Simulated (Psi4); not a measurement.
**C2H6S (dimethyl sulfide) at TPSSh/cc-pVDZ**

Aim: the vertical ionisation energy of C2H6S (dimethyl sulfide) at TPSSh/cc-pVDZ, from 2 runs. 

The calculation is run with Psi4 1.11.

1 further run of the same task is left out (set aside as unsound or not needed).

**What was measured.**

From NIST CCCBDB, for the gas: dipole moment 1.5 D.

The runs below are set against these values where they give the same quantity.

## 1. The structure to begin with

C2H6S has 9 atoms, charge 0, and is taken as a singlet. SMILES: `CSC`. The shape is that of a PBE0-D4/def2-TZVP optimisation.

Bond lengths: C1–S2 1.795 Å, S2–C3 1.795 Å, C1–H4 1.092 Å, C1–H5 1.090 Å, C1–H6 1.092 Å, C3–H7 1.092 Å, C3–H8 1.090 Å, C3–H9 1.092 Å. Some angles: C1–S2–C3 99.4°, S2–C1–H4 111.2°, S2–C1–H5 107.2°, S2–C1–H6 111.2°, S2–C3–H7 111.2°, S2–C3–H8 107.2°, S2–C3–H9 111.2°, H4–C1–H5 108.7°, H4–C1–H6 109.7°, H5–C1–H6 108.7°.

## 2. A single-point energy at TPSSh/cc-pVDZ

c2h6s.xyz

```xyz
9
C2H6S
C     -0.474900     1.046900    -0.732500
S      0.826500    -0.185400    -0.836000
C      0.522600    -1.063400     0.700100
H     -1.461300     0.579200    -0.706700
H     -0.404700     1.666000    -1.627400
H     -0.347400     1.684100     0.145100
H     -0.474300    -1.508800     0.710500
H      1.262800    -1.861300     0.767400
H      0.639300    -0.403800     1.562500
```

c2h6s.py

```python
import psi4

psi4.set_memory(1600000000)
psi4.set_num_threads(1)
psi4.core.set_output_file('output.dat', False)

with open('c2h6s.xyz') as f:
    atoms = ''.join(f.readlines()[2:])
molecule = psi4.geometry('0 1\n' + atoms + 'symmetry c1')

psi4.set_options({
    'basis': 'cc-pVDZ',
    'reference': 'rks',
    'puream': True,
    'e_convergence': 1e-09,
    'd_convergence': 1e-08,
    'scf_type': 'pk',
    'dft_radial_points': 99,
    'dft_spherical_points': 590,
})

E, wfn = psi4.energy('tpssh', return_wfn=True)
print(f'total energy {E:.8f} hartree = {E * 27.211386:.5f} eV')
```

On the command line:

```console
python c2h6s.py
```

output.dat:

```text
[...]
  Running in c1 symmetry.
[...]
  Nuclear repulsion =  111.397065897572247
[...]
  Multiplicity = 1
[...]
  Nalpha       = 17
  Nbeta        = 17
[...]
    Number of basis functions: 76
[...]
   @RKS iter   1:  -477.75499444744815   -1.68774e-01   9.60869e-03 ADIIS/DIIS
[...]
   @RKS iter  11:  -478.04029809763563   -3.97904e-13   1.41567e-09 DIIS
[...]
    Orbital Energies [Eh]
    ---------------------
    Doubly Occupied:
       1A    -88.712965     2A    -10.145666     3A    -10.145651
       4A     -7.848222     5A     -5.800222     6A     -5.795991
       7A     -5.787969     8A     -0.777532     9A     -0.687063
      10A     -0.575419    11A     -0.423896    12A     -0.421515
      13A     -0.408043    14A     -0.389930    15A     -0.346443
      16A     -0.295193    17A     -0.201459
[...]
  @RKS Final Energy:  -478.04029809763563
   => Energetics <=
    Nuclear Repulsion Energy =            111.3970658975722472
    One-Electron Energy =                -877.3915159613209198
    Two-Electron Energy =                 323.0419120900485837
    DFT Exchange-Correlation Energy =     -35.0877601239355172
    Empirical Dispersion Energy =           0.0000000000000000
    VV10 Nonlocal Energy =                  0.0000000000000000
    Total Energy =                       -478.0402980976356275
[...]
 Multipole Moments:
 ------------------------------------------------------------------------------------
     Multipole            Electronic (a.u.)      Nuclear  (a.u.)        Total (a.u.)
 ------------------------------------------------------------------------------------
 L = 1.  Multiply by 2.5417464519 to convert [e a0] to [Debye]
 Dipole X            :          2.6835652           -3.1025308           -0.4189656
 Dipole Y            :         -0.5922531            0.6846892            0.0924361
 Dipole Z            :         -2.7409700            3.1688697            0.4278997
 Magnitude           :                                                    0.6059495
[...]
```

Standard output:

```text
total energy -478.04029810 hartree = -13008.13908 eV
```

It took 27 s on 1 thread of AMD EPYC 9R45 (Zen 5), shared host; peak memory 1.3 GiB.

## 3. The doublet cation: energy and gradient at UTPSSh/cc-pVDZ

input.inp

```
memory 1600 mb

molecule molecule1 {
  1 2
  C     -0.474900     1.046900    -0.732500
  S      0.826500    -0.185400    -0.836000
  C      0.522600    -1.063400     0.700100
  H     -1.461300     0.579200    -0.706700
  H     -0.404700     1.666000    -1.627400
  H     -0.347400     1.684100     0.145100
  H     -0.474300    -1.508800     0.710500
  H      1.262800    -1.861300     0.767400
  H      0.639300    -0.403800     1.562500
  symmetry c1
}

set basis cc-pVDZ
set reference uks
set puream true
set e_convergence 1e-09
set d_convergence 1e-08
set scf_type pk
set dft_radial_points 99
set dft_spherical_points 590
set maxiter 200

gradient("tpssh")
print_variables()
```

On the command line:

```console
psi4 -i input.inp -o input.out -n 1
```

input.out:

```text
[...]
  Running in c1 symmetry.
[...]
  Nuclear repulsion =  111.397065897572247
[...]
  Multiplicity = 2
[...]
  Nalpha       = 17
  Nbeta        = 16
[...]
    Number of basis functions: 76
[...]
   @UKS iter   1:  -477.45490454391233    1.31316e-01   9.49307e-03 DIIS/ADIIS
[...]
   @UKS iter  13:  -477.72671359029903   -1.19371e-12   4.74235e-09 DIIS
[...]
   @S^2 Observed:                7.544159778E-01
[...]
    Orbital Energies [Eh]
    ---------------------
    Alpha Occupied:
       1A    -89.055988     2A    -10.379766     3A    -10.379749
       4A     -8.187412     5A     -6.141711     6A     -6.134432
       7A     -6.129971     8A     -1.064357     9A     -0.926492
      10A     -0.839935    11A     -0.674929    12A     -0.658694
      13A     -0.657992    14A     -0.624738    15A     -0.585540
      16A     -0.569222    17A     -0.523857
    Alpha Virtual:
      18A     -0.212896    19A     -0.173844    20A     -0.128481
      21A     -0.088728    22A     -0.080501    23A     -0.062809
      24A     -0.059748    25A     -0.035744    26A      0.115550
[...]
  @UKS Final Energy:  -477.72671359029903
   => Energetics <=
    Nuclear Repulsion Energy =            111.3970658975722472
    One-Electron Energy =                -868.0735348801869122
    Two-Electron Energy =                 313.7466190907268810
    DFT Exchange-Correlation Energy =     -34.7968636984112365
    Empirical Dispersion Energy =           0.0000000000000000
    VV10 Nonlocal Energy =                  0.0000000000000000
    Total Energy =                       -477.7267135902990276
[...]
 Multipole Moments:
 ------------------------------------------------------------------------------------
     Multipole            Electronic (a.u.)      Nuclear  (a.u.)        Total (a.u.)
 ------------------------------------------------------------------------------------
 L = 1.  Multiply by 2.5417464519 to convert [e a0] to [Debye]
 Dipole X            :          2.6993920           -3.1025308           -0.4031388
 Dipole Y            :         -0.5957237            0.6846892            0.0889655
 Dipole Z            :         -2.7571218            3.1688697            0.4117479
 Magnitude           :                                                    0.5830713
[...]
  -Total Gradient:
     Atom            X                  Y                   Z
    ------   -----------------  -----------------  -----------------
       1       -0.002793327115    -0.007728990161     0.013651159965
       2        0.009973731679    -0.002206058486    -0.010185919193
       3       -0.011624052158     0.010885863527     0.001011399189
       4        0.005027106303     0.008000725339    -0.002314731155
       5       -0.001502046735    -0.002839065269     0.005643162471
       6       -0.003688062995    -0.000631658053    -0.008961019595
       7        0.009095181312    -0.000531926490     0.003486547178
       8       -0.004847766007     0.004235181134     0.000842340661
       9        0.000354866982    -0.009183104005    -0.003168481372
[...]
```

Wall time 57 s (1 thread of AMD EPYC 9R45 (Zen 5), shared host); peak memory 1.3 GiB.

## 4. What came out

At TPSSh/cc-pVDZ:

| quantity | value |
| --- | --- |
| singlet C2H6S: total energy | -478.04030 Eh |
| singlet C2H6S: dipole moment | 1.54 D |
| singlet C2H6S: HOMO energy | -5.48 eV |
| singlet C2H6S: LUMO energy | 1.13 eV |
| singlet C2H6S: HOMO–LUMO gap | 6.61 eV |
| doublet cation: total energy | -477.72671 Eh |
| doublet cation: HOMO energy (highest over α and β) | -14.25 eV |
| doublet cation: LUMO energy (lowest over α and β) | -11.48 eV |
| doublet cation: ⟨S²⟩ | 0.754 |
| doublet cation: largest force on an atom | 0.821 eV/Å |
| vertical ionisation energy (to the doublet cation) | 8.533 eV |

**Reading.** Removing an electron at fixed nuclei costs 8.53 eV (197 kcal/mol). The negative HOMO energy of the first species, 5.48 eV, lies 3.05 eV below that difference. At TPSSh/cc-pVDZ: The measured dipole moment is 1.50 D (NIST CCCBDB); the computed value is 0.04 D (2.7 %) too high.
